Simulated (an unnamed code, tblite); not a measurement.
## Band gap of 4H SiC: levels of theory against measurement

Reference value: 3.26 eV (measured, temperature not stated, no zero-point or thermal correction; as tabulated in Deguchi et al. (2016), arXiv:1512.06930).

| level (code) | value (eV) | cell (Å³/atom) | difference (eV) |
|---|---|---|---|
| GFN1-xTB (tblite) | 2.40 | 11.30 | -0.86 |
| LDA (unnamed code) | 2.15 (indirect) | 10.36 | -1.11 |
| PBE (unnamed code) | 2.20 (indirect) | 10.36 | -1.06 |
| PBEsol-D3(BJ) (unnamed code) | 2.12 (indirect) | 10.16 | -1.14 |
| r²SCAN (unnamed code) | 2.57 (indirect) | 10.36 | -0.69 |
| r²SCAN0 (unnamed code) | 4.06 (indirect) | 10.36 | +0.80 |
| Hartree–Fock (unnamed code) | 9.62 (indirect) | 10.36 | +6.36 |
| G0W0@PBE (unnamed code) | 3.25 (indirect) | 10.36 | -0.01 |
| G0W0@PBE+SOC (unnamed code) | 3.25 | 10.36 | -0.01 |

Leaving aside GFN1-xTB (doubt noted below): Once the reference is moved by up to 0.23 eV (a margin picked here for doubts on the reference and the settings, and for temperature and zero-point motion) and values within 0.03 eV count as equal, the nearest can be G0W0@PBE (-0.01 eV) or G0W0@PBE+SOC (-0.01 eV). Among them Hartree–Fock (+6.36 eV) misses by most.

Density-functional gaps are differences of (generalised) Kohn–Sham levels of a static lattice; semilocal ones lie below quasiparticle gaps as a rule. Measured gaps hold zero-point and thermal shifts unless a correction is named.  GFN1-xTB: the gap is read on the k mesh or supercell of the run alone and can be too large. GFN1-xTB: the method was fitted mainly to molecules. G0W0@PBE, G0W0@PBE+SOC: the correction to the complete basis was taken at k points off the band edges. G0W0@PBE+SOC: spin–orbit coupling enters as the shift of the gap found with a semilocal functional. Values are at the measured cell; GFN1-xTB at the level's own relaxed cell; PBEsol-D3(BJ) at the level's own equilibrium cell. Cutoffs and k meshes differ between the levels. The unnamed code's density-functional and Hartree–Fock values are scalar-relativistic unless marked +SOC, with PAW data made under PBE.

Differences are worked out from the printed values.

The unnamed code is a program for electronic structure.
